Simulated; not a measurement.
# PH₂+ (singlet): correlated methods under varied settings at distance P1–H3 = 3.076 Å

Aim: run PH₂+ (singlet) at one geometry under a spread of methods and options, and see what each costs and gives.

The runs use an electronic-structure code, Gaussian basis; the settings change from run to run.

9 further runs of the same task are left out: 9 that didn't finish. Runs told in other sessions of the task aren't counted.

### Step 1. The system

The geometry derives from a PBE0/def2-TZVP stationary point (not a proven minimum). One bond is set to the value named and the two fragments are kept rigid.

3 atoms, charge 1, spin multiplicity 1.

Atoms are counted from 1 here; the program's logs count them from 0.

Bond lengths: P1–H2 1.429 Å.

### Step 2. HF/aug-cc-pVDZ

in.yaml reads:

```yaml
crystal:
  periodic: [false, false, false]
  atoms:
    - {symbol: P, position_ang: [0.000000, -0.095868, -0.036105]}
    - {symbol: H, position_ang: [0.000000, 0.899527, -1.061661]}
    - {symbol: H, position_ang: [0.000000, 2.046488, 2.171174]}
basis:
  gaussian: {orbitals: aug-cc-pVDZ}
total_charge: 1
magnetization: {spin_polarized: true, initial_magnetization: 0}
hamiltonian: {xc: hf}
scf: {lower_state_search: off}
output: {orbitals: {seedname: orbitals}}
```

Command:

```bash
$ dft run in.yaml --threads 1 --pin off --events-out ev --progress --plain --max-ram 2393MiB
```

The log of the run:

```text
Functional definition: HF
  name "HF"
  cite "Fock, Z. Phys. 61, 126 (1930) doi:10.1007/BF01340294"
  parent pbe
  exchange = exact_x
  correlation = 0
these checks for a lower state are left out or cut short: stability, starts, cluster_reference, orbital_swaps, neighbouring_geometries, increment
448 factors; integrals over basis functions are off by at most 1.0e-3 eV
mean field evaluation 1: about -9286.9232 eV, gradient 8.2e0 eV
mean field evaluation 2: about -9286.9232 eV, gradient 8.2e0 eV
mean field evaluation 4: about -9288.2962 eV, gradient 1.3e0 eV
mean field evaluation 8: about -9288.3236 eV, gradient 2.0e-3 eV
mean field -9288.32360699 eV, -341.3395967049 hartree, gradient 2.9e-6 eV, S^2 0.000000; 0 other end points of the search recorded, 0 dependent functions left out
reference -9288.32360699 eV, -341.3395967049 hartree; 8, 8 occupied and 37, 37 virtual orbitals, 448 factors
Total energy: -9288.32360699 eV, -341.3395967049 hartree
Checks for a lower state left out: stability, starts, cluster_reference, orbital_swaps, neighbouring_geometries, increment
```

It took 0.18 s on 1 thread of Arm Neoverse V2, shared host.

From the report: ⟨S²⟩ of the determinant 0.000 (pure singlet: 0.00).

### Step 3. MRCISD+Q(10,5)/cc-pVDZ

in.yaml reads:

```yaml
crystal:
  periodic: [false, false, false]
  atoms:
    - {symbol: P, position_ang: [0.000000, -0.095868, -0.036105]}
    - {symbol: H, position_ang: [0.000000, 0.899527, -1.061661]}
    - {symbol: H, position_ang: [0.000000, 2.046488, 2.171174]}
basis:
  gaussian: {orbitals: cc-pVDZ}
total_charge: 1
correlation: {method: fic_mrcisd_q, electrons: all, active_space: {window: {electrons: 10, orbitals: 5}}}
```

Launched as before.

The log of the run (excerpt; [...] marks lines left out):

```text
Functional definition: HF
  name "HF"
  cite "Fock, Z. Phys. 61, 126 (1930) doi:10.1007/BF01340294"
  parent pbe
[...]
283 factors; integrals over basis functions are off by at most 6.4e-4 eV
[...]
mean field -9288.19865079 eV, -341.3350046495 hartree, gradient 2.1e-6 eV, S^2 0.000000; 6 other end points of the search recorded, 0 dependent functions left out; unrestricted orbitals would lower it
reference -9288.19865079 eV, -341.3350046495 hartree; 8, 8 occupied and 20, 20 virtual orbitals, 283 factors
state -9288.19865079 eV, -341.3350046495 hartree
contracted CI cycle   1: correlation 0.00000000 eV, 0.0000000000 hartree, residual 1.47e1 eV
contracted CI cycle   2: correlation -4.05416334 eV, -0.1489877548 hartree, residual 4.72e0 eV
contracted CI cycle   3: correlation -4.57037045 eV, -0.1679580160 hartree, residual 2.42e0 eV
contracted CI cycle   4: correlation -4.70259119 eV, -0.1728170388 hartree, residual 9.13e-1 eV
contracted CI cycle   5: correlation -4.72284145 eV, -0.1735612219 hartree, residual 3.74e-1 eV
contracted CI cycle   6: correlation -4.72536480 eV, -0.1736539536 hartree, residual 1.38e-1 eV
contracted CI cycle   7: correlation -4.72568162 eV, -0.1736655964 hartree, residual 5.82e-2 eV
contracted CI cycle   8: correlation -4.72573377 eV, -0.1736675127 hartree, residual 2.22e-2 eV
contracted CI cycle   9: correlation -4.72574570 eV, -0.1736679513 hartree, residual 1.01e-2 eV
contracted CI cycle  10: correlation -4.72574786 eV, -0.1736680307 hartree, residual 4.55e-3 eV
contracted CI cycle  11: correlation -4.72574818 eV, -0.1736680423 hartree, residual 1.75e-3 eV
contracted CI cycle  12: correlation -4.72574823 eV, -0.1736680442 hartree, residual 6.30e-4 eV
state -9288.19865079 eV, -341.3350046495 hartree; corrected -9294.38736645 eV, -341.5624357552 hartree
WARN: 5 active orbitals are nearly empty or full. The corrections depend on them more than the energy does, and are more stable in an active space without them
Total energy: -9294.38736645 eV, -341.5624357552 hartree
```

Wall time 1 s (1 thread of Arm Neoverse V2, shared host).

From the report: 1 determinant; active occupations 2.00, 2.00, 2.00, 2.00, 2.00. The report marks this result as in doubt.

### Step 4. MRCISD+Q(relaxed)(4,5)/cc-pVDZ

in.yaml: that of step 3 with these lines changed.

```diff
@@ -9,2 +9,2 @@
 total_charge: 1
-correlation: {method: fic_mrcisd_q, electrons: all, active_space: {window: {electrons: 10, orbitals: 5}}}
+correlation: {method: fic_mrcisd_q_relaxed, electrons: all, active_space: {window: {electrons: 4, orbitals: 5}}}
```

Same command.

The log of the run (excerpt; [...] marks lines left out):

```text
Functional definition: HF
  name "HF"
  cite "Fock, Z. Phys. 61, 126 (1930) doi:10.1007/BF01340294"
  parent pbe
[...]
283 factors; integrals over basis functions are off by at most 6.4e-4 eV
[...]
mean field -9288.19865079 eV, -341.3350046495 hartree, gradient 2.1e-6 eV, S^2 0.000000; 6 other end points of the search recorded, 0 dependent functions left out; unrestricted orbitals would lower it
reference -9288.19865079 eV, -341.3350046495 hartree; 8, 8 occupied and 20, 20 virtual orbitals, 283 factors
state -9291.69423472 eV, -341.4634649895 hartree
contracted CI cycle   1: correlation 0.00000000 eV, 0.0000000000 hartree, residual 1.23e1 eV
contracted CI cycle   2: correlation -1.94427280 eV, -0.0714507076 hartree, residual 2.90e0 eV
contracted CI cycle   3: correlation -2.06728529 eV, -0.0759713330 hartree, residual 9.89e-1 eV
contracted CI cycle   4: correlation -2.08553544 eV, -0.0766420137 hartree, residual 5.72e-1 eV
contracted CI cycle   5: correlation -2.09147040 eV, -0.0768601194 hartree, residual 2.40e-1 eV
contracted CI cycle   6: correlation -2.09267299 eV, -0.0769043140 hartree, residual 1.18e-1 eV
contracted CI cycle   7: correlation -2.09292468 eV, -0.0769135633 hartree, residual 4.56e-2 eV
contracted CI cycle   8: correlation -2.09296815 eV, -0.0769151609 hartree, residual 2.18e-2 eV
contracted CI cycle   9: correlation -2.09297783 eV, -0.0769155165 hartree, residual 1.02e-2 eV
contracted CI cycle  10: correlation -2.09298029 eV, -0.0769156069 hartree, residual 5.29e-3 eV
contracted CI cycle  11: correlation -2.09298089 eV, -0.0769156291 hartree, residual 2.47e-3 eV
contracted CI cycle  12: correlation -2.09298104 eV, -0.0769156344 hartree, residual 1.46e-3 eV
state -9291.69423472 eV, -341.4634649895 hartree; corrected -9293.88507430 eV, -341.5439768590 hartree
Total energy: -9293.88507430 eV, -341.5439768590 hartree
```

Wall time 1.1 s (1 thread of Arm Neoverse V2, shared host).

From the report: 52 determinants; active occupations 1.93, 1.38, 0.62, 0.05, 0.02.

### Step 5. BCCD(T)/6-31G*

in.yaml reads:

```yaml
crystal:
  periodic: [false, false, false]
  atoms:
    - {symbol: P, position_ang: [0.000000, -0.095868, -0.036105]}
    - {symbol: H, position_ang: [0.000000, 0.899527, -1.061661]}
    - {symbol: H, position_ang: [0.000000, 2.046488, 2.171174]}
basis:
  gaussian: {orbitals: "6-31G*"}
total_charge: 1
magnetization: {spin_polarized: false}
hamiltonian: {xc: {name: PBE}}
correlation: {method: bccd_t, electrons: valence}
```

Same command.

The log of the run (excerpt; [...] marks lines left out):

```text
Functional definition: PBE
  name "PBE"
  cite "Perdew, Burke & Ernzerhof, Phys. Rev. Lett. 77, 3865 (1996) doi:10.1103/PhysRevLett.77.3865"
  parent pbe
[...]
231 factors; integrals over basis functions are off by at most 7.2e-4 eV
[...]
mean field -9301.15682010 eV, -341.8112085883 hartree, gradient 9.2e-7 eV, S^2 0.000000; 2 other end points of the search recorded, 0 dependent functions left out; unrestricted orbitals would lower it
unrestricted determinant -9290.23182678 eV, -341.4097224890 hartree, S^2 1.0438
5 core orbitals not correlated: weight in the atoms' cores, before any rotation towards them, 1.000 or more for the frozen orbitals, at most 0.000 for the correlated occupied ones
reference -9287.11614426 eV, -341.2952232682 hartree; 3, 3 occupied and 15, 15 virtual orbitals, 231 factors
second order -3.75498111 eV of doubles, -0.30415180 eV of singles
cycle   1  -3.78265219 eV  change   -9.4e-1 eV  update   1.2e-1
[...]
cycle  18  -5.30139737 eV  change    5.0e-6 eV  update   7.0e-7
perturbative correction -0.26770443 eV, -0.0098379564 hartree
WARN: these amplitudes may be one of several solutions (largest doubles amplitude 0.60, level shift 6.32 eV)
Total energy: -9292.68524606 eV, -341.4998839844 hartree
```

Run time: 0.63 s. Hardware: 1 thread of Arm Neoverse V2, shared host.

From the report: correlation -5.5691 eV; largest double amplitude 0.60. The report flags that the cluster equations may have other roots.

### Step 6. MRCISD+Q(4,6)/cc-pVDZ

in.yaml reads:

```yaml
crystal:
  periodic: [false, false, false]
  atoms:
    - {symbol: P, position_ang: [0.000000, -0.095868, -0.036105]}
    - {symbol: H, position_ang: [0.000000, 0.899527, -1.061661]}
    - {symbol: H, position_ang: [0.000000, 2.046488, 2.171174]}
basis:
  gaussian: {orbitals: cc-pVDZ, point_charges: [{charge: 0.50, position_ang: [3.557, -0.092, -0.733]}]}
total_charge: 1
correlation: {method: fic_mrcisd_q, electrons: outside_noble_gas, active_space: {window: {electrons: 4, orbitals: 6}}}
accuracy: high
```

Launched as before.

The log of the run (excerpt; [...] marks lines left out):

```text
Functional definition: HF
  name "HF"
  cite "Fock, Z. Phys. 61, 126 (1930) doi:10.1007/BF01340294"
  parent pbe
[...]
515 factors; integrals over basis functions are off by at most 3.1e-9 eV
[...]
mean field -9286.30704418 eV, -341.2654893886 hartree, gradient 7.1e-8 eV, S^2 0.000000; 4 other end points of the search recorded, 0 dependent functions left out; unrestricted orbitals would lower it
reference -9286.30704418 eV, -341.2654893886 hartree; 8, 8 occupied and 20, 20 virtual orbitals, 515 factors
state -9289.88400513 eV, -341.3969402790 hartree
contracted CI cycle   1: correlation 0.00000000 eV, 0.0000000000 hartree, residual 9.45e0 eV
contracted CI cycle   2: correlation -1.61078766 eV, -0.0591953546 hartree, residual 2.06e0 eV
contracted CI cycle   3: correlation -1.70591671 eV, -0.0626912827 hartree, residual 7.23e-1 eV
[...]
contracted CI cycle   7: correlation -1.71904508 eV, -0.0631737416 hartree, residual 6.74e-3 eV
contracted CI cycle   8: correlation -1.71904609 eV, -0.0631737786 hartree, residual 2.48e-3 eV
contracted CI cycle   9: correlation -1.71904624 eV, -0.0631737841 hartree, residual 1.25e-3 eV
contracted CI cycle  10: correlation -1.71904627 eV, -0.0631737854 hartree, residual 5.83e-4 eV
contracted CI cycle  11: correlation -1.71904628 eV, -0.0631737856 hartree, residual 2.04e-4 eV
contracted CI cycle  12: correlation -1.71904628 eV, -0.0631737856 hartree, residual 5.86e-5 eV
contracted CI cycle  13: correlation -1.71904628 eV, -0.0631737856 hartree, residual 1.90e-5 eV
contracted CI cycle  14: correlation -1.71904628 eV, -0.0631737856 hartree, residual 6.85e-6 eV
contracted CI cycle  15: correlation -1.71904628 eV, -0.0631737856 hartree, residual 2.27e-6 eV
state -9289.88400513 eV, -341.3969402790 hartree; corrected -9291.67155335 eV, -341.4626314645 hartree
Total energy: -9291.67155335 eV, -341.4626314645 hartree
```

Run time: 1.4 s. Hardware: 1 thread of Arm Neoverse V2, shared host.

From the report: 225 determinants; active occupations 1.93, 1.37, 0.63, 0.06, 0.01, 0.01.

### Step 7. All runs side by side

 † marks a result that the program doubts.

```tsv
level	correlated	functions	energy (eV)	time
HF/aug-cc-pVDZ		45	-9288.3236	0.18 s
MRCISD+Q(10,5)/cc-pVDZ †	all	28	-9294.3874	1 s
MRCISD+Q(relaxed)(4,5)/cc-pVDZ	all	28	-9293.8851	1.1 s
BCCD(T)/6-31G* (on PBE orbitals) †	valence	23	-9292.6852	0.63 s
MRCISD+Q(4,6)/cc-pVDZ (beside a point charge)	outside noble gas	28	-9291.6716	1.4 s
```

### Step 8. Outcome

```
quantity                                                 value
    runs                                                     5
quickest                                HF/aug-cc-pVDZ, 0.18 s
 slowest  MRCISD+Q(4,6)/cc-pVDZ (beside a point charge), 1.4 s
```

**Reading.** Total energies in different bases, with other cores or another treatment of relativity can't be set against each other. MRCISD+Q(4,6)/cc-pVDZ (beside a point charge) took 8 times as long as HF/aug-cc-pVDZ; the jobs differ in more than the method.
